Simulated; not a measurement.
# BNH3 (doublet): PBE, BLYP, r2SCAN, B97M-V, PBE0, B3LYP, wB97M-V, B2PLYP over vertical spin and charge gaps, def2-QZVPP, part 2 of 3

Gaussian basis; def2-QZVPP, all electrons in the functionals, frozen cores in the correlation of double hybrids and RPA. The steps go on from the part before.

### Step 14. B97M-V, charge 0, doublet

Contents of in.yaml:

```yaml
crystal:
  periodic: [false, false, false]
  atoms:
    - {symbol: B, position_ang: [0.000000, 0.024631, 0.707241]}
    - {symbol: N, position_ang: [0.000000, -0.043245, -0.619792]}
    - {symbol: H, position_ang: [0.000000, 1.115161, 1.232352]}
    - {symbol: H, position_ang: [0.000000, -0.969115, 1.385961]}
    - {symbol: H, position_ang: [0.000000, 0.190722, -1.591212]}
basis:
  gaussian: {orbitals: "def2-QZVPP.json"}
magnetization: {spin_polarized: true, initial_magnetization: 1}
hamiltonian: {xc: {name: B97M-V}}
```

Launch:

```console
$ dft run in.yaml --threads 1 --pin off --events-out ev --progress --plain --max-ram 2393MiB
```

The log of the run, cut to the lines that bear on the results:

```text
Functional definition: B97M-V
  name "B97M-V"
  cite "Mardirossian & Head-Gordon, J. Chem. Phys. 142, 074111 (2015) doi:10.1063/1.4907719"
  cite "Becke, J. Chem. Phys. 107, 8554 (1997) doi:10.1063/1.475007"
  cite "Vydrov & Van Voorhis, J. Chem. Phys. 133, 244103 (2010) doi:10.1063/1.3521275"
  # Of w^i u^j: cxij and so on, Table III.
[...]
  gx(w, u) = cx00 + cx01*u + cx02*u^2 + (cx10 + cx11*u)*w
[...]
  gos(w, u) = cos00 + cos01*u + cos03*u^3 + cos10*w + cos32*w^3*u^2
[...]
      + integral(e_c_pw_mod_opposite_spin*gos(b97_w_opposite, b97_u_opposite)) + vv10(b, c)
562 factors; their error is unknown
[...]
mean field -2214.68200363 eV, -81.3880624681 hartree, gradient 7.3e-5 eV, S^2 0.758194; 0 other end points of the search recorded, 0 dependent functions left out
reference -2214.68206139 eV, -81.3880645907 hartree; 8, 7 occupied and 196, 197 virtual orbitals, 562 factors
Total energy: -2214.68206139 eV, -81.3880645907 hartree
```

Run time: 9.5 s. Hardware: 1 thread of Arm Neoverse V2, shared host; peak memory 0.36 GiB.

From the report: ⟨S²⟩ of the determinant 0.758 (pure doublet: 0.75).

### Step 15. B97M-V, charge 0, quartet

Edit in.yaml of step 14 so:

```diff
@@ -10,3 +10,3 @@
   gaussian: {orbitals: "def2-QZVPP.json"}
-magnetization: {spin_polarized: true, initial_magnetization: 1}
+magnetization: {spin_polarized: true, initial_magnetization: 3}
 hamiltonian: {xc: {name: B97M-V}}
```

Same command.

The log of the run, cut to the lines that bear on the results:

```text
Functional definition: B97M-V
  name "B97M-V"
  cite "Mardirossian & Head-Gordon, J. Chem. Phys. 142, 074111 (2015) doi:10.1063/1.4907719"
  cite "Becke, J. Chem. Phys. 107, 8554 (1997) doi:10.1063/1.475007"
  cite "Vydrov & Van Voorhis, J. Chem. Phys. 133, 244103 (2010) doi:10.1063/1.3521275"
  # Of w^i u^j: cxij and so on, Table III.
[...]
  gx(w, u) = cx00 + cx01*u + cx02*u^2 + (cx10 + cx11*u)*w
[...]
  gos(w, u) = cos00 + cos01*u + cos03*u^3 + cos10*w + cos32*w^3*u^2
[...]
      + integral(e_c_pw_mod_opposite_spin*gos(b97_w_opposite, b97_u_opposite)) + vv10(b, c)
562 factors; their error is unknown
[...]
mean field -2208.89836333 eV, -81.1755176072 hartree, gradient 4.2e-5 eV, S^2 3.761981; 3 other end points of the search recorded, 0 dependent functions left out
reference -2208.89843118 eV, -81.1755201006 hartree; 9, 6 occupied and 195, 198 virtual orbitals, 562 factors
Total energy: -2208.89843118 eV, -81.1755201006 hartree
```

Run time: 20 s. Hardware: 1 thread of Arm Neoverse V2, shared host; peak memory 0.38 GiB.

From the report: ⟨S²⟩ of the determinant 3.762 (pure quartet: 3.75).

From charge 0, doublet: +133.4 kcal/mol.

### Step 16. B97M-V, charge 1, singlet

Edit in.yaml of step 15 so:

```diff
@@ -10,3 +10,4 @@
   gaussian: {orbitals: "def2-QZVPP.json"}
-magnetization: {spin_polarized: true, initial_magnetization: 3}
+total_charge: 1
+magnetization: {spin_polarized: true, initial_magnetization: 0}
 hamiltonian: {xc: {name: B97M-V}}
```

Same command.

The log of the run, cut to the lines that bear on the results:

```text
Functional definition: B97M-V
  name "B97M-V"
  cite "Mardirossian & Head-Gordon, J. Chem. Phys. 142, 074111 (2015) doi:10.1063/1.4907719"
  cite "Becke, J. Chem. Phys. 107, 8554 (1997) doi:10.1063/1.475007"
  cite "Vydrov & Van Voorhis, J. Chem. Phys. 133, 244103 (2010) doi:10.1063/1.3521275"
  # Of w^i u^j: cxij and so on, Table III.
[...]
  gx(w, u) = cx00 + cx01*u + cx02*u^2 + (cx10 + cx11*u)*w
[...]
  gos(w, u) = cos00 + cos01*u + cos03*u^3 + cos10*w + cos32*w^3*u^2
[...]
      + integral(e_c_pw_mod_opposite_spin*gos(b97_w_opposite, b97_u_opposite)) + vv10(b, c)
562 factors; their error is unknown
[...]
mean field -2204.22239593 eV, -81.0036789749 hartree, gradient 4.5e-6 eV, S^2 0.039920; 5 other end points of the search recorded, 0 dependent functions left out
reference -2204.22244027 eV, -81.0036806043 hartree; 7, 7 occupied and 197, 197 virtual orbitals, 562 factors
Total energy: -2204.22244027 eV, -81.0036806043 hartree
```

It took 47 s on 1 thread of Arm Neoverse V2, shared host; peak memory 0.46 GiB.

From the report: ⟨S²⟩ of the determinant 0.040 (pure singlet: 0.00).

From charge 0, doublet: +241.2 kcal/mol.

### Step 17. B97M-V, charge 1, triplet

Edit in.yaml of step 16 so:

```diff
@@ -11,3 +11,3 @@
 total_charge: 1
-magnetization: {spin_polarized: true, initial_magnetization: 0}
+magnetization: {spin_polarized: true, initial_magnetization: 2}
 hamiltonian: {xc: {name: B97M-V}}
```

The command is unchanged.

The log of the run, cut to the lines that bear on the results:

```text
Functional definition: B97M-V
  name "B97M-V"
  cite "Mardirossian & Head-Gordon, J. Chem. Phys. 142, 074111 (2015) doi:10.1063/1.4907719"
  cite "Becke, J. Chem. Phys. 107, 8554 (1997) doi:10.1063/1.475007"
  cite "Vydrov & Van Voorhis, J. Chem. Phys. 133, 244103 (2010) doi:10.1063/1.3521275"
  # Of w^i u^j: cxij and so on, Table III.
[...]
  gx(w, u) = cx00 + cx01*u + cx02*u^2 + (cx10 + cx11*u)*w
[...]
  gos(w, u) = cos00 + cos01*u + cos03*u^3 + cos10*w + cos32*w^3*u^2
[...]
      + integral(e_c_pw_mod_opposite_spin*gos(b97_w_opposite, b97_u_opposite)) + vv10(b, c)
562 factors; their error is unknown
[...]
mean field -2203.49499174 eV, -80.9769473639 hartree, gradient 6.0e-5 eV, S^2 2.010309; 2 other end points of the search recorded, 0 dependent functions left out
reference -2203.49503824 eV, -80.9769490727 hartree; 8, 6 occupied and 196, 198 virtual orbitals, 562 factors
Total energy: -2203.49503824 eV, -80.9769490727 hartree
```

It took 20 s on 1 thread of Arm Neoverse V2, shared host; peak memory 0.38 GiB.

From the report: ⟨S²⟩ of the determinant 2.010 (pure triplet: 2.00).

From charge 0, doublet: +258.0 kcal/mol.

### Step 18. PBE0, charge 0, doublet

Edit in.yaml of step 17 so:

```diff
@@ -10,4 +10,4 @@
   gaussian: {orbitals: "def2-QZVPP.json"}
-total_charge: 1
-magnetization: {spin_polarized: true, initial_magnetization: 2}
-hamiltonian: {xc: {name: B97M-V}}
+magnetization: {spin_polarized: true, initial_magnetization: 1}
+hamiltonian: {xc: {name: PBE0}}
+output: {orbitals: {seedname: orbitals}}
```

Launched as before.

The log of the run, cut to the lines that bear on the results:

```text
Functional definition: PBE0
  name "PBE0"
  cite "Adamo & Barone, J. Chem. Phys. 110, 6158 (1999) doi:10.1063/1.478522"
  cite "Perdew, Burke & Ernzerhof, Phys. Rev. Lett. 77, 3865 (1996) doi:10.1103/PhysRevLett.77.3865"
  parent pbe
[...]
562 factors; their error is unknown
[...]
mean field -2211.79887870 eV, -81.2821095813 hartree, gradient 6.5e-5 eV, S^2 0.758909; 0 other end points of the search recorded, 0 dependent functions left out
reference -2211.79890805 eV, -81.2821106598 hartree; 8, 7 occupied and 196, 197 virtual orbitals, 562 factors
Total energy: -2211.79890805 eV, -81.2821106598 hartree
```

Run time: 3.8 s. Hardware: 1 thread of Arm Neoverse V2, shared host; peak memory 0.29 GiB.

From the report: ⟨S²⟩ of the determinant 0.759 (pure doublet: 0.75).

### Step 19. PBE0, charge 0, quartet

Edit in.yaml of step 18 so:

```diff
@@ -10,3 +10,3 @@
   gaussian: {orbitals: "def2-QZVPP.json"}
-magnetization: {spin_polarized: true, initial_magnetization: 1}
+magnetization: {spin_polarized: true, initial_magnetization: 3}
 hamiltonian: {xc: {name: PBE0}}
```

Launched as before.

The log of the run, cut to the lines that bear on the results:

```text
Functional definition: PBE0
  name "PBE0"
  cite "Adamo & Barone, J. Chem. Phys. 110, 6158 (1999) doi:10.1063/1.478522"
  cite "Perdew, Burke & Ernzerhof, Phys. Rev. Lett. 77, 3865 (1996) doi:10.1103/PhysRevLett.77.3865"
  parent pbe
[...]
562 factors; their error is unknown
[...]
mean field -2206.15541838 eV, -81.0747162398 hartree, gradient 9.0e-6 eV, S^2 3.761489; 0 other end points of the search recorded, 0 dependent functions left out
reference -2206.15545517 eV, -81.0747175915 hartree; 9, 6 occupied and 195, 198 virtual orbitals, 562 factors
Total energy: -2206.15545517 eV, -81.0747175915 hartree
```

It took 3.6 s on 1 thread of Arm Neoverse V2, shared host; peak memory 0.28 GiB.

From the report: ⟨S²⟩ of the determinant 3.761 (pure quartet: 3.75).

From charge 0, doublet: +130.1 kcal/mol.

### Step 20. PBE0, charge 1, singlet

Edit in.yaml of step 19 so:

```diff
@@ -10,3 +10,4 @@
   gaussian: {orbitals: "def2-QZVPP.json"}
-magnetization: {spin_polarized: true, initial_magnetization: 3}
+total_charge: 1
+magnetization: {spin_polarized: true, initial_magnetization: 0}
 hamiltonian: {xc: {name: PBE0}}
```

Same command.

The log of the run, cut to the lines that bear on the results:

```text
Functional definition: PBE0
  name "PBE0"
  cite "Adamo & Barone, J. Chem. Phys. 110, 6158 (1999) doi:10.1063/1.478522"
  cite "Perdew, Burke & Ernzerhof, Phys. Rev. Lett. 77, 3865 (1996) doi:10.1103/PhysRevLett.77.3865"
  parent pbe
[...]
562 factors; their error is unknown
[...]
mean field -2201.20794481 eV, -80.8928999394 hartree, gradient 1.2e-5 eV, S^2 0.272283; 5 other end points of the search recorded, 0 dependent functions left out
reference -2201.20796851 eV, -80.8929008103 hartree; 7, 7 occupied and 197, 197 virtual orbitals, 562 factors
Total energy: -2201.20796851 eV, -80.8929008103 hartree
```

It took 13 s on 1 thread of Arm Neoverse V2, shared host; peak memory 0.41 GiB.

From the report: ⟨S²⟩ of the determinant 0.272 (pure singlet: 0.00).

From charge 0, doublet: +244.2 kcal/mol.

### Step 21. PBE0, charge 1, triplet

Edit in.yaml of step 20 so:

```diff
@@ -11,3 +11,3 @@
 total_charge: 1
-magnetization: {spin_polarized: true, initial_magnetization: 0}
+magnetization: {spin_polarized: true, initial_magnetization: 2}
 hamiltonian: {xc: {name: PBE0}}
```

The command is unchanged.

The log of the run, cut to the lines that bear on the results:

```text
Functional definition: PBE0
  name "PBE0"
  cite "Adamo & Barone, J. Chem. Phys. 110, 6158 (1999) doi:10.1063/1.478522"
  cite "Perdew, Burke & Ernzerhof, Phys. Rev. Lett. 77, 3865 (1996) doi:10.1103/PhysRevLett.77.3865"
  parent pbe
[...]
562 factors; their error is unknown
[...]
mean field -2200.67790731 eV, -80.8734214206 hartree, gradient 8.6e-6 eV, S^2 2.010650; 1 other end points of the search recorded, 0 dependent functions left out
reference -2200.67793152 eV, -80.8734223103 hartree; 8, 6 occupied and 196, 198 virtual orbitals, 562 factors
Total energy: -2200.67793152 eV, -80.8734223103 hartree
```

It took 3.6 s on 1 thread of Arm Neoverse V2, shared host; peak memory 0.28 GiB.

From the report: ⟨S²⟩ of the determinant 2.011 (pure triplet: 2.00).

From charge 0, doublet: +256.5 kcal/mol.

### Step 22. B3LYP, charge 0, doublet

Edit in.yaml of step 21 so:

```diff
@@ -10,5 +10,3 @@
   gaussian: {orbitals: "def2-QZVPP.json"}
-total_charge: 1
-magnetization: {spin_polarized: true, initial_magnetization: 2}
-hamiltonian: {xc: {name: PBE0}}
-output: {orbitals: {seedname: orbitals}}
+magnetization: {spin_polarized: true, initial_magnetization: 1}
+hamiltonian: {xc: {name: B3LYP}}
```

The command is unchanged.

The log of the run, cut to the lines that bear on the results:

```text
Functional definition: B3LYP
  name "B3LYP"
  cite "Stephens, Devlin, Chabalowski & Frisch, J. Phys. Chem. 98, 11623 (1994) doi:10.1021/j100096a001"
  cite "Becke, Phys. Rev. A 38, 3098 (1988) doi:10.1103/PhysRevA.38.3098"
  cite "Lee, Yang & Parr, Phys. Rev. B 37, 785 (1988) doi:10.1103/PhysRevB.37.785"
  cite "Vosko, Wilk & Nusair, Can. J. Phys. 58, 1200 (1980) doi:10.1139/p80-159"
[...]
562 factors; their error is unknown
[...]
mean field -2214.99931808 eV, -81.3997235591 hartree, gradient 7.3e-5 eV, S^2 0.757320; 0 other end points of the search recorded, 0 dependent functions left out
reference -2214.99953526 eV, -81.3997315400 hartree; 8, 7 occupied and 196, 197 virtual orbitals, 562 factors
Total energy: -2214.99953526 eV, -81.3997315400 hartree
```

It took 3.7 s on 1 thread of Arm Neoverse V2, shared host; peak memory 0.29 GiB.

From the report: ⟨S²⟩ of the determinant 0.757 (pure doublet: 0.75).

### Step 23. B3LYP, charge 0, quartet

Edit in.yaml of step 22 so:

```diff
@@ -10,3 +10,3 @@
   gaussian: {orbitals: "def2-QZVPP.json"}
-magnetization: {spin_polarized: true, initial_magnetization: 1}
+magnetization: {spin_polarized: true, initial_magnetization: 3}
 hamiltonian: {xc: {name: B3LYP}}
```

Launched as before.

The log of the run, cut to the lines that bear on the results:

```text
Functional definition: B3LYP
  name "B3LYP"
  cite "Stephens, Devlin, Chabalowski & Frisch, J. Phys. Chem. 98, 11623 (1994) doi:10.1021/j100096a001"
  cite "Becke, Phys. Rev. A 38, 3098 (1988) doi:10.1103/PhysRevA.38.3098"
  cite "Lee, Yang & Parr, Phys. Rev. B 37, 785 (1988) doi:10.1103/PhysRevB.37.785"
  cite "Vosko, Wilk & Nusair, Can. J. Phys. 58, 1200 (1980) doi:10.1139/p80-159"
[...]
562 factors; their error is unknown
[...]
mean field -2209.18537891 eV, -81.1860652352 hartree, gradient 7.7e-5 eV, S^2 3.759843; 0 other end points of the search recorded, 0 dependent functions left out
reference -2209.18561332 eV, -81.1860738499 hartree; 9, 6 occupied and 195, 198 virtual orbitals, 562 factors
Total energy: -2209.18561332 eV, -81.1860738499 hartree
```

It took 4.1 s on 1 thread of Arm Neoverse V2, shared host; peak memory 0.28 GiB.

From the report: ⟨S²⟩ of the determinant 3.760 (pure quartet: 3.75).

From charge 0, doublet: +134.1 kcal/mol.

### Step 24. B3LYP, charge 1, singlet

Edit in.yaml of step 23 so:

```diff
@@ -10,3 +10,4 @@
   gaussian: {orbitals: "def2-QZVPP.json"}
-magnetization: {spin_polarized: true, initial_magnetization: 3}
+total_charge: 1
+magnetization: {spin_polarized: true, initial_magnetization: 0}
 hamiltonian: {xc: {name: B3LYP}}
```

Launched as before.

The log of the run, cut to the lines that bear on the results:

```text
Functional definition: B3LYP
  name "B3LYP"
  cite "Stephens, Devlin, Chabalowski & Frisch, J. Phys. Chem. 98, 11623 (1994) doi:10.1021/j100096a001"
  cite "Becke, Phys. Rev. A 38, 3098 (1988) doi:10.1103/PhysRevA.38.3098"
  cite "Lee, Yang & Parr, Phys. Rev. B 37, 785 (1988) doi:10.1103/PhysRevB.37.785"
  cite "Vosko, Wilk & Nusair, Can. J. Phys. 58, 1200 (1980) doi:10.1139/p80-159"
[...]
562 factors; their error is unknown
[...]
mean field -2204.41702163 eV, -81.0108313374 hartree, gradient 1.9e-5 eV, S^2 0.155519; 5 other end points of the search recorded, 0 dependent functions left out
reference -2204.41720835 eV, -81.0108381991 hartree; 7, 7 occupied and 197, 197 virtual orbitals, 562 factors
Total energy: -2204.41720835 eV, -81.0108381991 hartree
```

Wall time 13 s (1 thread of Arm Neoverse V2, shared host); peak memory 0.4 GiB.

From the report: ⟨S²⟩ of the determinant 0.156 (pure singlet: 0.00).

From charge 0, doublet: +244.0 kcal/mol.

### Step 25. B3LYP, charge 1, triplet

Edit in.yaml of step 24 so:

```diff
@@ -11,3 +11,3 @@
 total_charge: 1
-magnetization: {spin_polarized: true, initial_magnetization: 0}
+magnetization: {spin_polarized: true, initial_magnetization: 2}
 hamiltonian: {xc: {name: B3LYP}}
```

The command is unchanged.

The log of the run, cut to the lines that bear on the results:

```text
Functional definition: B3LYP
  name "B3LYP"
  cite "Stephens, Devlin, Chabalowski & Frisch, J. Phys. Chem. 98, 11623 (1994) doi:10.1021/j100096a001"
  cite "Becke, Phys. Rev. A 38, 3098 (1988) doi:10.1103/PhysRevA.38.3098"
  cite "Lee, Yang & Parr, Phys. Rev. B 37, 785 (1988) doi:10.1103/PhysRevB.37.785"
  cite "Vosko, Wilk & Nusair, Can. J. Phys. 58, 1200 (1980) doi:10.1139/p80-159"
[...]
562 factors; their error is unknown
[...]
mean field -2203.76679058 eV, -80.9869357869 hartree, gradient 4.3e-5 eV, S^2 2.009214; 1 other end points of the search recorded, 0 dependent functions left out
reference -2203.76697612 eV, -80.9869426056 hartree; 8, 6 occupied and 196, 198 virtual orbitals, 562 factors
Total energy: -2203.76697612 eV, -80.9869426056 hartree
```

Run time: 4 s. Hardware: 1 thread of Arm Neoverse V2, shared host; peak memory 0.28 GiB.

From the report: ⟨S²⟩ of the determinant 2.009 (pure triplet: 2.00).

From charge 0, doublet: +259.0 kcal/mol.

(Continued in part 3 of 3.)
